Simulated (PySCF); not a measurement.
# BH3F− (SMILES [H][B-]([H])([H])F): M06-2X/STO-6G

What is the vertical singlet–triplet gap of BH3F− at M06-2X/STO-6G? Input form: a Python script.

The calculation is run with PySCF 2.14.0.

8 further runs of the same task are left out: 8 set aside as unsound or not needed.

### Step 1. The system as given

BH3F−: 5 atoms, total charge -1, spin state singlet. As SMILES, `[H][B-]([H])([H])F`. The coordinates come from a GFN2-xTB relaxation.

Bond lengths: B1–F2 1.447 Å, B1–H3 1.227 Å, B1–H4 1.228 Å, B1–H5 1.226 Å. Angles: F2–B1–H3 108.4°, F2–B1–H4 108.4°, F2–B1–H5 108.4°, H3–B1–H4 110.5°, H3–B1–H5 110.6°, H4–B1–H5 110.5°.

### Step 2. A single-point energy at M06-2X/STO-6G

input.py reads:

```python
# [BFH3]-
from pyscf import gto, dft

system = gto.Mole()
system.atom = '''
B     -0.000661     0.000680    -0.107960
F      0.023622    -0.039571     2.625264
H      2.192215     0.022148    -0.858446
H     -1.115978     1.913631    -0.801508
H     -1.099197    -1.896888    -0.857369
'''
system.max_memory = 1860
system.charge = -1
system.verbose = 3
system.unit = 'bohr'
system.basis = 'sto-6g'
system.build()

myscf = dft.RKS(system)
myscf.xc = 'm06-2x'
myscf.grids.level = 5
myscf.conv_tol = 1e-10
myscf.kernel()
if not myscf.converged:
    myscf = myscf.newton().run(myscf.mo_coeff, myscf.mo_occ)

energy = myscf.e_tot
print(f'total energy: {energy:.8f} hartree')
```

Launch:

```bash
$ OMP_NUM_THREADS=1 python input.py
```

Output:

```text
converged SCF energy = -125.80642400156
total energy: -125.80642400 hartree
```

It took 4.8 s on 1 thread of Arm Neoverse N1, shared host; peak memory 0.18 GiB.

### Step 3. The triplet at the same level

job.py reads:

```python
from pyscf import gto, dft

system = gto.M(
    atom='''
B       -0.000350       0.000360      -0.057130
F        0.012500      -0.020940       1.389230
H        1.160070       0.011720      -0.454270
H       -0.590550       1.012650      -0.424140
H       -0.581670      -1.003790      -0.453700
''',
    charge=-1,
    max_memory=1860,
    spin=2,
    verbose=4,
    basis='sto-6g',
)

calc0 = dft.UKS(system, xc='m06-2x')
calc0.grids.level = 5
calc0.conv_tol = 1e-10
calc0.kernel()
if not calc0.converged:
    calc0 = calc0.newton().run(calc0.mo_coeff, calc0.mo_occ)

e_tot = calc0.e_tot
print('E = %.10f Eh' % e_tot)
```

Launch:

```bash
$ OMP_NUM_THREADS=1 python job.py
```

Output:

```text
PySCF version 2.14.0

[INPUT] num. atoms = 5
[INPUT] num. electrons = 18
[INPUT] charge = -1
[INPUT] spin (= nelec alpha-beta = 2S) = 2
[INPUT] symmetry False subgroup None
[INPUT] Mole.unit = angstrom
[INPUT] Symbol           X                Y                Z      unit          X                Y                Z       unit  Magmom
[INPUT]  1 B     -0.000350000000   0.000360000000  -0.057130000000 AA   -0.000661404144   0.000680301405  -0.107960053496 Bohr   0.0
[INPUT]  2 F      0.012500000000  -0.020940000000   1.389230000000 AA    0.023621576557  -0.039570865048   2.625264224030 Bohr   0.0
[INPUT]  3 H      1.160070000000   0.011720000000  -0.454270000000 AA    2.192214585324   0.022147590180  -0.858445886606 Bohr   0.0
[INPUT]  4 H     -0.590550000000   1.012650000000  -0.424140000000 AA   -1.115977762862   1.913631160041  -0.801508438473 Bohr   0.0
[INPUT]  5 H     -0.581670000000  -1.003790000000  -0.453700000000 AA   -1.099196994876  -1.896888186577  -0.857368742715 Bohr   0.0

nuclear repulsion = 30.2969866489304
number of shells = 9
number of NR pGTOs = 78
number of NR cGTOs = 13
basis = sto-6g
ecp = {}

******** <class 'pyscf.dft.uks.UKS'> ********
method = UKS
initial guess = minao
damping factor = 0
level_shift factor = 0
DIIS = <class 'pyscf.scf.diis.CDIIS'>
diis_start_cycle = 1
diis_space = 8
diis_damp = 0
SCF conv_tol = 1e-10
SCF conv_tol_grad = None
SCF max_cycles = 50
direct_scf = True
direct_scf_tol = 1e-13
number electrons alpha = 10  beta = 8
XC library pyscf.dft.libxc version 7.0.0
    S. Lehtola, C. Steigemann, M. J.T. Oliveira, and M. A.L. Marques.,  SoftwareX 7, 1–5 (2018)
XC functionals = m06-2x
    Y. Zhao and D. G. Truhlar.,  Theor. Chem. Acc. 120, 215 (2008)
    Y. Zhao and D. G. Truhlar.,  Theor. Chem. Acc. 120, 215 (2008)
radial grids:
    Treutler-Ahlrichs [JCP 102, 346 (1995); DOI:10.1063/1.469408] (M4) radial grids

becke partition: Becke, JCP 88, 2547 (1988); DOI:10.1063/1.454033
pruning grids: <function nwchem_prune>
grids dens level: 5
symmetrized grids: False
atomic radii adjust function: <function treutler_atomic_radii_adjust>
small_rho_cutoff = 0
Set gradient conv threshold to 1e-05
tot grids = 157656
init E= -125.682649075334
[... the frontier-level lines of each cycle are left out ...]



cycle= 1 E= -125.152023834688  delta_E= 0.531  |g|= 0.311  |ddm|= 2.25


cycle= 2 E= -125.144146183442  delta_E= 0.00788  |g|= 0.463  |ddm|= 1.73


cycle= 3 E= -125.306005709569  delta_E= -0.162  |g|= 0.0938  |ddm|= 0.945


cycle= 4 E= -125.314877591162  delta_E= -0.00887  |g|= 0.0266  |ddm|= 0.315


cycle= 5 E= -125.316035998899  delta_E= -0.00116  |g|= 0.0122  |ddm|= 0.125


cycle= 6 E= -125.316538154722  delta_E= -0.000502  |g|= 0.00269  |ddm|= 0.141


cycle= 7 E= -125.316552056665  delta_E= -1.39e-05  |g|= 0.000483  |ddm|= 0.0233


cycle= 8 E= -125.316552567421  delta_E= -5.11e-07  |g|= 0.000147  |ddm|= 0.00221


cycle= 9 E= -125.316552701304  delta_E= -1.34e-07  |g|= 9.78e-05  |ddm|= 0.00102


cycle= 10 E= -125.316552816552  delta_E= -1.15e-07  |g|= 5.99e-05  |ddm|= 0.00121


cycle= 11 E= -125.3165528702  delta_E= -5.36e-08  |g|= 5.13e-05  |ddm|= 0.000776


cycle= 12 E= -125.316552897533  delta_E= -2.73e-08  |g|= 5.04e-05  |ddm|= 0.00041


cycle= 13 E= -125.31655293673  delta_E= -3.92e-08  |g|= 5.01e-05  |ddm|= 0.000589


cycle= 14 E= -125.316552997677  delta_E= -6.09e-08  |g|= 4.98e-05  |ddm|= 0.000919


cycle= 15 E= -125.316553255868  delta_E= -2.58e-07  |g|= 4.83e-05  |ddm|= 0.00397


cycle= 16 E= -125.316554916969  delta_E= -1.66e-06  |g|= 6.74e-05  |ddm|= 0.0302


cycle= 17 E= -125.316554473818  delta_E= 4.43e-07  |g|= 4.42e-05  |ddm|= 0.00913


cycle= 18 E= -125.316555811024  delta_E= -1.34e-06  |g|= 0.000138  |ddm|= 0.0328


cycle= 19 E= -125.316556003531  delta_E= -1.93e-07  |g|= 0.000203  |ddm|= 0.00793


cycle= 20 E= -125.316556232551  delta_E= -2.29e-07  |g|= 0.000272  |ddm|= 0.013


cycle= 21 E= -125.316556229508  delta_E= 3.04e-09  |g|= 0.000282  |ddm|= 0.000314


cycle= 22 E= -125.316556242023  delta_E= -1.25e-08  |g|= 0.000279  |ddm|= 0.000594


cycle= 23 E= -125.316556386051  delta_E= -1.44e-07  |g|= 0.000288  |ddm|= 0.0106


cycle= 24 E= -125.316556287914  delta_E= 9.81e-08  |g|= 8.34e-05  |ddm|= 0.0149


cycle= 25 E= -125.316556477333  delta_E= -1.89e-07  |g|= 0.000134  |ddm|= 0.0129


cycle= 26 E= -125.316556526573  delta_E= -4.92e-08  |g|= 6.86e-05  |ddm|= 0.00269


cycle= 27 E= -125.316556614828  delta_E= -8.83e-08  |g|= 3.3e-05  |ddm|= 0.0141


cycle= 28 E= -125.316556618027  delta_E= -3.2e-09  |g|= 9.89e-07  |ddm|= 0.00182


cycle= 29 E= -125.316556618073  delta_E= -4.68e-11  |g|= 7.23e-07  |ddm|= 0.000382


Extra cycle  E= -125.316556618074  delta_E= -7.67e-13  |g|= 5.06e-07  |ddm|= 2.61e-06
converged SCF energy = -125.316556618074  <S^2> = 2.0017326  2S+1 = 3.0011548
E = -125.3165566181 Eh
```

Wall time 19 s (1 thread of Arm Neoverse N1, shared host); peak memory 0.19 GiB.

### Step 4. Results

At M06-2X/STO-6G:

| quantity | value |
| --- | --- |
| singlet: total energy | -125.80642 Eh |
| singlet: HOMO energy | 2.36 eV |
| singlet: LUMO energy | 21.60 eV |
| singlet: HOMO–LUMO gap (to an unbound level, set by the basis) | 19.24 eV |
| triplet: total energy | -125.31656 Eh |
| triplet: HOMO energy (highest over α and β) | 15.53 eV |
| triplet: ⟨S²⟩ | 2.002 |
| vertical energy of the triplet above the singlet | 13.330 eV |

In words: At this shape the triplet lies 13.33 eV (307 kcal/mol) above the singlet. For an anion a state so high probably lies above electron detachment. In a minimal basis such a difference can be off by several eV, whatever the method. Mulliken charges (singlet) run from -0.31 on F2 to -0.06 on B1. The HOMO (singlet) lies at positive energy, 2.36 eV; only total energies tell whether the electron is bound. Mulliken charges (triplet) run from -0.37 on B1 to +0.01 on F2. The HOMO (triplet) lies at positive energy, 15.53 eV; only total energies tell whether the electron is bound.
